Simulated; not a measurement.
# SiNS+ (singlet): correlated methods under varied settings, part 2 of 2

Gaussian basis; the settings change from run to run. The steps go on from the part before.

## 5. BCCD on UHF/6-31G

Input file in.yaml:

```yaml
crystal:
  periodic: [false, false, false]
  atoms:
    - {symbol: S, position_ang: [0.000000, 0.000000, -1.580500]}
    - {symbol: N, position_ang: [0.000000, 0.000000, -0.005800]}
    - {symbol: Si, position_ang: [0.000000, 0.000000, 1.586300]}
basis:
  gaussian: {orbitals: 6-31G}
total_charge: 1
magnetization: {spin_polarized: true, initial_magnetization: 0}
correlation: {method: bccd, electrons: valence, diis_vectors: 12}
accuracy: high
```

Started as:

```sh
dft run in.yaml --threads 1 --pin off --events-out ev --progress --plain --max-ram 2393MiB
```

Log:

```text
Functional definition: HF
  name "HF"
  cite "Fock, Z. Phys. 61, 126 (1930) doi:10.1007/BF01340294"
  parent pbe
  exchange = exact_x
  correlation = 0
749 factors; integrals over basis functions are off by at most 3.6e-9 eV
mean field evaluation 1: about -20143.0441 eV, gradient 3.3e1 eV
mean field evaluation 2: about -20143.0547 eV, gradient 3.3e1 eV
mean field evaluation 4: about -20147.8794 eV, gradient 2.1e0 eV
mean field evaluation 8: about -20147.9166 eV, gradient 4.6e-4 eV
mean field evaluation 16: about -20147.9529 eV, gradient 9.2e-1 eV
mean field evaluation 32: about -20148.5596 eV, gradient 3.2e0 eV
mean field evaluation 64: about -20147.9927 eV, gradient 1.1e-7 eV
mean field evaluation 96: about -20147.9165 eV, gradient 8.8e-2 eV
mean field evaluation 128: about -20148.8820 eV, gradient 1.0e-7 eV
mean field evaluation 160: about -20147.9927 eV, gradient 1.2e-5 eV
mean field evaluation 192: about -20147.9166 eV, gradient 1.5e-4 eV
mean field evaluation 224: about -20147.9603 eV, gradient 2.9e-1 eV
mean field evaluation 256: about -20147.9155 eV, gradient 3.1e-1 eV
mean field evaluation 288: about -20145.2689 eV, gradient 1.7e0 eV
mean field evaluation 320: about -20145.1358 eV, gradient 2.4e0 eV
mean field evaluation 352: about -20145.4776 eV, gradient 3.9e-1 eV
mean field evaluation 384: about -20146.4753 eV, gradient 7.9e-2 eV
mean field evaluation 416: about -20147.9165 eV, gradient 5.4e-2 eV
mean field evaluation 448: about -20141.9065 eV, gradient 1.4e1 eV
mean field evaluation 480: about -20140.5039 eV, gradient 1.8e0 eV
mean field evaluation 512: about -20146.2604 eV, gradient 1.4e0 eV
mean field evaluation 544: about -20148.8820 eV, gradient 1.9e-4 eV
mean field evaluation 576: about -20145.2014 eV, gradient 2.1e0 eV
mean field evaluation 608: about -20145.4638 eV, gradient 8.7e-1 eV
mean field evaluation 640: about -20145.4608 eV, gradient 5.9e-1 eV
mean field evaluation 672: about -20144.4960 eV, gradient 4.6e0 eV
mean field evaluation 704: about -20139.0305 eV, gradient 2.1e1 eV
mean field evaluation 736: about -20148.8706 eV, gradient 2.7e-1 eV
mean field evaluation 768: about -20144.9675 eV, gradient 3.7e0 eV
mean field evaluation 800: about -20145.5116 eV, gradient 5.1e-1 eV
mean field evaluation 832: about -20145.8151 eV, gradient 1.9e0 eV
mean field -20148.88196546 eV, -740.4577548278 hartree, gradient 2.0e-8 eV, S^2 1.004900; 17 other end points of the search recorded, 0 dependent functions left out
determinant -20148.88196546 eV, -740.4577548278 hartree, with singles and doubles -20154.60678598 eV, -740.6681381017 hartree
determinant -20147.99274925 eV, -740.4250767350 hartree, with singles and doubles -20154.00700608 eV, -740.6460965967 hartree
determinant -20147.91656543 eV, -740.4222770312 hartree, with singles and doubles -20154.01669445 eV, -740.6464526379 hartree
determinant -20146.47546819 eV, -740.3693176845 hartree, with singles and doubles -20151.80991950 eV, -740.5653551543 hartree
11 core orbitals not correlated: weight in the atoms' cores, before any rotation towards them, 1.000 or more for the frozen orbitals, at most 0.000 for the correlated occupied ones
reference -20148.88196546 eV, -740.4577548278 hartree; 7, 7 occupied and 17, 17 virtual orbitals, 749 factors
second order -5.26729074 eV of doubles, -0.00000000 eV of singles
cycle   1  -5.67693700 eV  change    4.8e-2 eV  update   2.4e-2
cycle   2  -5.69154558 eV  change   -1.5e-2 eV  update   1.2e-2
cycle   3  -5.69847446 eV  change   -6.9e-3 eV  update   7.1e-3
cycle   4  -5.70072857 eV  change   -2.3e-3 eV  update   5.9e-3
cycle   5  -5.71825101 eV  change   -1.8e-2 eV  update   4.0e-3
cycle   6  -5.72127538 eV  change   -3.0e-3 eV  update   1.4e-3
cycle   7  -5.72274809 eV  change   -1.5e-3 eV  update   5.7e-4
cycle   8  -5.72310960 eV  change   -3.6e-4 eV  update   2.8e-4
cycle   9  -5.72325000 eV  change   -1.4e-4 eV  update   1.2e-4
cycle  10  -5.72325760 eV  change   -7.6e-6 eV  update   4.4e-5
cycle  11  -5.72327914 eV  change   -2.2e-5 eV  update   1.7e-5
cycle  12  -5.72327931 eV  change   -1.7e-7 eV  update   6.1e-6
cycle  13  -5.72328084 eV  change   -1.5e-6 eV  update   2.3e-6
cycle  14  -5.72328077 eV  change    7.8e-8 eV  update   9.5e-7
cycle  15  -5.72328104 eV  change   -2.8e-7 eV  update   3.2e-7
cycle  16  -5.72328121 eV  change   -1.7e-7 eV  update   1.3e-7
cycle  17  -5.72328127 eV  change   -5.9e-8 eV  update   5.8e-8
cycle  18  -5.72328058 eV  change    6.9e-7 eV  update   2.0e-7
cycle  19  -5.72328092 eV  change   -3.4e-7 eV  update   1.3e-7
cycle  20  -5.72328093 eV  change   -1.3e-8 eV  update   6.0e-8
cycle  21  -5.72328100 eV  change   -6.8e-8 eV  update   2.1e-8
cycle  22  -5.72328101 eV  change   -1.3e-8 eV  update   7.3e-9
cycle  23  -5.72328101 eV  change    1.7e-9 eV  update   3.1e-9
cycle  24  -5.72328101 eV  change   -1.5e-9 eV  update   1.7e-9
WARN: the results are in doubt because among natural orbitals full CI differs from the method by +0.525 eV
Total energy: -20154.60524647 eV, -740.6680815256 hartree
In doubt: among natural orbitals full CI differs from the method by +0.525 eV
```

Run time: 44 s. Hardware: 1 thread of AMD EPYC, shared host.

From the report: ⟨S²⟩ of the determinant 1.005 (pure singlet: 0.00); correlation -5.7233 eV; largest double amplitude 0.20. The determinant is far from a pure spin state, so its energy mixes those of several spin states (harmless only where they are near-degenerate, as at dissociation). Mind the lines of doubt at the end of the log.

## 6. CCSD(T) on RHF/def2-mTZVP

Input file in.yaml:

```yaml
crystal:
  periodic: [false, false, false]
  atoms:
    - {symbol: S, position_ang: [0.000000, 0.000000, -1.580500]}
    - {symbol: N, position_ang: [0.000000, 0.000000, -0.005800]}
    - {symbol: Si, position_ang: [0.000000, 0.000000, 1.586300]}
basis:
  gaussian: {orbitals: def2-mTZVP, point_charges: [{charge: -0.50, position_ang: [3.225, -0.305, -0.637]}]}
total_charge: 1
magnetization: {spin_polarized: false}
correlation: {method: ccsd_t, electrons: all}
scf: {lower_state_search: light}
```

Launched as before.

Log:

```text
Functional definition: HF
  name "HF"
  cite "Fock, Z. Phys. 61, 126 (1930) doi:10.1007/BF01340294"
  parent pbe
  exchange = exact_x
  correlation = 0
530 factors; integrals over basis functions are off by at most 1.1e-3 eV
mean field evaluation 1: about -20148.0980 eV, gradient 5.4e1 eV
mean field evaluation 2: about -20148.1035 eV, gradient 5.4e1 eV
mean field evaluation 4: about -20153.9833 eV, gradient 4.4e0 eV
mean field evaluation 8: about -20154.0544 eV, gradient 1.6e-3 eV
mean field evaluation 16: about -20153.9791 eV, gradient 4.4e0 eV
mean field evaluation 32: about -20153.8397 eV, gradient 8.9e-2 eV
mean field evaluation 64: about -20148.5682 eV, gradient 4.9e1 eV
mean field evaluation 96: about -20154.0544 eV, gradient 4.8e-4 eV
mean field -20154.05440717 eV, -740.6478385547 hartree, gradient 1.2e-6 eV, S^2 0.000000; 5 other end points of the search recorded, 0 dependent functions left out; unrestricted orbitals would lower it
determinant -20154.05440717 eV, -740.6478385547 hartree, with singles and doubles -20166.74932995 eV, -741.1143683620 hartree
determinant -20153.83980438 eV, -740.6399520476 hartree, with singles and doubles -20166.54276724 eV, -741.1067773223 hartree
determinant -20154.05440717 eV, -740.6478385547 hartree, with singles and doubles -20166.74986765 eV, -741.1143881220 hartree
determinant -20153.83980438 eV, -740.6399520476 hartree, with singles and doubles -20166.54379380 eV, -741.1068150479 hartree
unrestricted determinant -20155.13285577 eV, -740.6874708097 hartree, S^2 1.0227
reference -20154.05440717 eV, -740.6478385547 hartree; 18, 18 occupied and 45, 45 virtual orbitals, 530 factors
second order -12.01711460 eV of doubles, -0.00000000 eV of singles
cycle   1  -12.69546504 eV  change   -4.6e-6 eV  update   1.5e-6
perturbative correction -0.59470693 eV, -0.0218550765 hartree
Total energy: -20167.34457914 eV, -741.1362433661 hartree
```

It took 39 s on 1 thread of AMD EPYC, shared host.

From the report: correlation -13.2902 eV; T1 0.018; largest double amplitude 0.10.

## 7. All runs side by side

 † marks a result that the program doubts.

```
                                            level         correlated  functions  energy (eV)  time
               BCCD(T)/cc-pVDZ (on PBE0 orbitals)            valence         50  -20161.9809  12 s
              BCCD(T)/cc-pVDZ (on B3LYP orbitals)  outside noble gas         50  -20161.9549  29 s
                         CCSD(T) on UHF/cc-pVDZ †  outside noble gas         50  -20162.6133  36 s
                              BCCD on UHF/6-31G †            valence         35  -20154.6052  44 s
CCSD(T) on RHF/def2-mTZVP (beside a point charge)                all         63  -20167.3446  39 s
```

## 8. Results

What follows sums up all 2 parts.

```
quantity                                     value
    runs                                         5
quickest  BCCD(T)/cc-pVDZ (on PBE0 orbitals), 12 s
 slowest                 BCCD on UHF/6-31G †, 44 s
```

Total energies in different bases, with other cores or another treatment of relativity can't be set against each other. BCCD on UHF/6-31G † took 4 times as long as BCCD(T)/cc-pVDZ (on PBE0 orbitals); the jobs differ in more than the method.
